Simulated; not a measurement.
According to PBE (plane waves, PAW), Re in the hcp (Mg type) structure (P6_3/mmc) relaxes to a = 2.775 Å, c = 4.483 Å. Re has 12 nearest neighbours from 2.76 Å (anticuboctahedral).

Electronic character: metallic (no gap).

Measured, for comparison: V (Å³/atom) 14.62 [static lattice; 0 K; as given in K. Lejaeghere, V. Van Speybroeck, G. Van Oost et al., Critical reviews in solid state and materials sciences (2013), arXiv:1204.2733] against 14.95. The calculation is for a static lattice.

The cell was relaxed with PBE under the symmetry of its start. No spin polarisation was allowed. Axis ratios of metals converge slowly with the k-mesh, so a and c are less sure than the volume. Spin–orbit coupling is left out wherever it is not named.

Potentials: the later of the program's two PAW sets.
